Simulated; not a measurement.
With LDA in a plane-wave PAW code, Ni in the fcc (Cu type) structure (Fm-3m) relaxes to a = 3.424 Å. Ni has 12 nearest neighbours from 2.42 Å (cuboctahedral).

Electronic character: metallic (no gap). The magnetic state found is ferromagnetic.

Measured, for comparison: a (Å) 3.508 [static lattice; 0 K; as given in Daniel Mejia-Rodriguez, S. B. Trickey, Physical review. B. (2018), arXiv:1807.09216] against 3.424. The calculation is for a static lattice.

The cell was relaxed with LDA under the symmetry of its start. Magnetic state: ferromagnetic, chosen from 3 collinear starts compared on coarse meshes (ties went to the first, and starts can fall back to one state), not a proven ground state. Textbook magnetic order: ferromagnetic.

Potentials: the earlier of the program's two PAW sets. The files were generated under PBE; for other functionals the program regenerates the frozen cores, and for LDA and PBEsol the local potential too.
